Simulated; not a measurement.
# CHN (singlet): correlated methods under varied settings at scale of all distances = 0.879

What do other methods and options give for CHN (singlet) at this geometry, and how long do they take?

Method: the settings change from run to run; program: unnamed code, Gaussian basis.

13 further runs of the same task are left out: 11 that didn't finish, 2 set aside as unsound or not needed.

### 1 What is computed

The geometry derives from a PBE0/def2-TZVP stationary point (not a proven minimum). All distances are scaled together.

3 atoms, charge 0, spin multiplicity 1.

Atoms are counted from 1 here; the program's logs count them from 0.

Bond lengths: N1–C2 1.023 Å, N1–H3 0.876 Å. Angles: C2–N1–H3 180.0°.

### 2 CISD/def2-SVP

in.yaml

```yaml
crystal:
  periodic: [false, false, false]
  atoms:
    - {symbol: N, position_ang: [0.000000, 0.000000, 0.048778]}
    - {symbol: C, position_ang: [0.000000, 0.000000, -0.973910]}
    - {symbol: H, position_ang: [0.000000, 0.000000, 0.925132]}
basis:
  gaussian: {orbitals: def2-SVP}
correlation: {active_space: {ras: {orbitals: [5, 0, 26], electrons: 10, max_holes: 2, max_particles: 2}, fixed_orbitals: true}}
output: {forces: true}
```

Command:

```console
$ dft run in.yaml --threads 1 --pin off --events-out ev --progress --plain --max-ram 2393MiB
```

The log of the run:

```text
Functional definition: HF
  name "HF"
  cite "Fock, Z. Phys. 61, 126 (1930) doi:10.1007/BF01340294"
  parent pbe
  exchange = exact_x
  correlation = 0
339 factors; integrals over basis functions are off by at most 8.5e-4 eV
mean field evaluation 1: about -2521.8862 eV, gradient 2.2e1 eV
mean field evaluation 2: about -2521.8877 eV, gradient 2.2e1 eV
mean field evaluation 4: about -2522.8942 eV, gradient 1.9e0 eV
mean field evaluation 8: about -2522.9029 eV, gradient 2.8e-5 eV
mean field -2522.90290087 eV, -92.7149715219 hartree, gradient 1.1e-6 eV, S^2 0.000000; 0 other end points of the search recorded, 0 dependent functions left out
reference -2522.90290087 eV, -92.7149715219 hartree; 7, 7 occupied and 26, 26 virtual orbitals, 339 factors
state -2529.74038626 eV, -92.9662444754 hartree
the calculation of the forces begins
Total energy: -2529.74038626 eV, -92.9662444754 hartree
Atom 0 at     0.000000     0.000000     0.048778 Å, force    -0.000000     0.000000    19.314083 eV/Å
Atom 1 at     0.000000     0.000000    -0.973910 Å, force     0.000000    -0.000000   -28.629589 eV/Å
Atom 2 at     0.000000     0.000000     0.925132 Å, force     0.000000    -0.000000     9.315505 eV/Å
Dipole moment:    -0.000000    -0.000000     0.696138 e Å
```

Wall time 1 s (1 thread of Arm Neoverse V1, shared host).

From the report: 6,483 determinants.

### 3 CASSCF(8,4)/6-31G

in.yaml

```yaml
crystal:
  periodic: [false, false, false]
  atoms:
    - {symbol: N, position_ang: [0.000000, 0.000000, 0.048778]}
    - {symbol: C, position_ang: [0.000000, 0.000000, -0.973910]}
    - {symbol: H, position_ang: [0.000000, 0.000000, 0.925132]}
basis:
  gaussian: {orbitals: 6-31G}
correlation: {active_space: {window: {electrons: 8, orbitals: 4}}}
output: {forces: true}
```

Same command.

The log of the run, cut to the lines that bear on the results:

```text
Functional definition: HF
  name "HF"
  cite "Fock, Z. Phys. 61, 126 (1930) doi:10.1007/BF01340294"
  parent pbe
[...]
291 factors; integrals over basis functions are off by at most 1.6e-4 eV
[...]
mean field -2523.53610652 eV, -92.7382414005 hartree, gradient 2.5e-6 eV, S^2 0.000000; 0 other end points of the search recorded, 0 dependent functions left out
reference -2523.53610652 eV, -92.7382414005 hartree; 7, 7 occupied and 13, 13 virtual orbitals, 291 factors
state -2523.53610652 eV, -92.7382414005 hartree
[...]
Total energy: -2523.53610652 eV, -92.7382414005 hartree
Atom 0 at     0.000000     0.000000     0.048778 Å, force    -0.000000     0.000000    19.907211 eV/Å
Atom 1 at     0.000000     0.000000    -0.973910 Å, force    -0.000000    -0.000000   -27.935588 eV/Å
Atom 2 at     0.000000     0.000000     0.925132 Å, force    -0.000000     0.000000     8.028377 eV/Å
Dipole moment:     0.000000     0.000000     0.630021 e Å
```

Run time: 0.24 s. Hardware: 1 thread of Arm Neoverse V1, shared host.

From the report: 1 determinant; active occupations 2.00, 2.00, 2.00, 2.00. With so small a space the active step adds no correlation: the energy is the mean field's.

### 4 NEVPT4(SD)(6,6)/6-31G

Edit in.yaml of step 3 so:

```diff
@@ -8,3 +8,3 @@
   gaussian: {orbitals: 6-31G}
-correlation: {active_space: {window: {electrons: 8, orbitals: 4}}}
-output: {forces: true}
+correlation: {method: fic_nevpt4_sd, electrons: outside_noble_gas, active_space: {window: {electrons: 6, orbitals: 6}}}
+scf: {lower_state_search: off}
```

Same command.

The log of the run, cut to the lines that bear on the results:

```text
Functional definition: HF
  name "HF"
  cite "Fock, Z. Phys. 61, 126 (1930) doi:10.1007/BF01340294"
  parent pbe
[...]
291 factors; integrals over basis functions are off by at most 1.6e-4 eV
[...]
mean field -2523.53610652 eV, -92.7382414005 hartree, gradient 2.5e-6 eV, S^2 0.000000; 0 other end points of the search recorded, 0 dependent functions left out
reference -2523.53610652 eV, -92.7382414005 hartree; 7, 7 occupied and 13, 13 virtual orbitals, 291 factors
state -2525.95958249 eV, -92.8273024997 hartree
state -2525.95958249 eV, -92.8273024997 hartree; corrected -2528.33054303 eV, -92.9144336923 hartree
Total energy: -2528.33054303 eV, -92.9144336923 hartree
Checks for a lower state left out: stability, starts, cluster_reference, orbital_swaps, neighbouring_geometries, increment
```

Wall time 0.69 s (1 thread of Arm Neoverse V1, shared host).

From the report: 112 determinants; active occupations 1.99, 1.97, 1.97, 0.03, 0.03, 0.01.

### 5 CCSDT/6-31G

in.yaml

```yaml
crystal:
  periodic: [false, false, false]
  atoms:
    - {symbol: N, position_ang: [0.000000, 0.000000, 0.048778]}
    - {symbol: C, position_ang: [0.000000, 0.000000, -0.973910]}
    - {symbol: H, position_ang: [0.000000, 0.000000, 0.925132]}
basis:
  gaussian: {orbitals: 6-31G}
magnetization: {spin_polarized: false}
hamiltonian: {xc: {name: r2SCAN}}
correlation: {method: ccsdt, electrons: valence}
```

Same command.

The log of the run, cut to the lines that bear on the results:

```text
Functional definition: r2SCAN
  name "r2SCAN"
  cite "Furness, Kaplan, Ning, Perdew & Sun, J. Phys. Chem. Lett. 11, 8208 (2020) doi:10.1021/acs.jpclett.0c02405"
  cite "Furness, Kaplan, Ning, Perdew & Sun, J. Phys. Chem. Lett. 11, 9248 (2020) doi:10.1021/acs.jpclett.0c03077"
  parent r2scan
[...]
451 factors; integrals over basis functions are off by at most 4.6e-8 eV
[...]
mean field -2536.56421898 eV, -93.2170157025 hartree, gradient 5.3e-6 eV, S^2 0.000000; 0 other end points of the search recorded, 0 dependent functions left out
2 core orbitals not correlated: weight in the atoms' cores, before any rotation towards them, 1.000 or more for the frozen orbitals, at most 0.000 for the correlated occupied ones
reference -2523.40471162 eV, -92.7334127270 hartree; 5, 5 occupied and 13, 13 virtual orbitals, 451 factors
second order -4.64851641 eV of doubles, -0.09565081 eV of singles
cycle   1  -4.68401883 eV  change    5.4e-2 eV  update   6.9e-2
[...]
cycle  12  -5.03925164 eV  change   -6.7e-7 eV  update   2.7e-7
Total energy: -2528.44396326 eV, -92.9186018090 hartree
```

It took 1.2 s on 1 thread of Arm Neoverse V1, shared host.

From the report: correlation -5.0393 eV; T1 0.007; largest double amplitude 0.07. The orbitals are Kohn-Sham ones, so correlation energy and T1 don't compare with those on Hartree-Fock orbitals.

### 6 CISD/cc-pVDZ

in.yaml

```yaml
crystal:
  periodic: [false, false, false]
  atoms:
    - {symbol: N, position_ang: [0.000000, 0.000000, 0.048778]}
    - {symbol: C, position_ang: [0.000000, 0.000000, -0.973910]}
    - {symbol: H, position_ang: [0.000000, 0.000000, 0.925132]}
basis:
  gaussian: {orbitals: cc-pVDZ}
correlation: {active_space: {ras: {orbitals: [5, 0, 26], electrons: 10, max_holes: 2, max_particles: 2}, fixed_orbitals: true}}
output: {forces: true}
```

Launched as before.

The log of the run, cut to the lines that bear on the results:

```text
Functional definition: HF
  name "HF"
  cite "Fock, Z. Phys. 61, 126 (1930) doi:10.1007/BF01340294"
  parent pbe
[...]
313 factors; integrals over basis functions are off by at most 1.1e-3 eV
[...]
mean field -2525.03193253 eV, -92.7932119923 hartree, gradient 2.3e-6 eV, S^2 0.000000; 0 other end points of the search recorded, 0 dependent functions left out
reference -2525.03193253 eV, -92.7932119923 hartree; 7, 7 occupied and 26, 26 virtual orbitals, 313 factors
state -2531.80462265 eV, -93.0421037636 hartree
[...]
Total energy: -2531.80462265 eV, -93.0421037636 hartree
Atom 0 at     0.000000     0.000000     0.048778 Å, force     0.000000    -0.000000    20.289031 eV/Å
Atom 1 at     0.000000     0.000000    -0.973910 Å, force    -0.000000     0.000000   -29.569667 eV/Å
Atom 2 at     0.000000     0.000000     0.925132 Å, force    -0.000000     0.000000     9.280635 eV/Å
Dipole moment:    -0.000000     0.000000     0.685099 e Å
```

Wall time 0.99 s (1 thread of Arm Neoverse V1, shared host).

From the report: 6,483 determinants.

### 7 All runs side by side

Where basis and cores are those of an earlier FCI/6-31G run (-2528.4789 eV), and the state is the same kind, the miss against it is given.

```
                           level         correlated  functions  energy (eV)  from FCI (meV)    time
                   CISD/def2-SVP            valence         33   -2529.7404                     1 s
               CASSCF(8,4)/6-31G                            20   -2523.5361          4942.8  0.24 s
           NEVPT4(SD)(6,6)/6-31G  outside noble gas         20   -2528.3305           148.3  0.69 s
CCSDT/6-31G (on r2SCAN orbitals)            valence         20   -2528.4440            34.9   1.2 s
                    CISD/cc-pVDZ  outside noble gas         33   -2531.8046                  0.99 s
```

### 8 What came out

```
quantity                                    value
    runs                                        5
quickest                CASSCF(8,4)/6-31G, 0.24 s
 slowest  CCSDT/6-31G (on r2SCAN orbitals), 1.2 s
```

In words: Total energies in different bases, with other cores or another treatment of relativity can't be set against each other. CCSDT/6-31G (on r2SCAN orbitals) took 5 times as long as CASSCF(8,4)/6-31G; the jobs differ in more than the method. Among the correlated runs with a miss given, it spans +35 to +148 meV. Hartree-Fock, CASSCF and CASCI lack dynamic correlation by design. Cores frozen from Kohn-Sham orbitals shift the total energy.
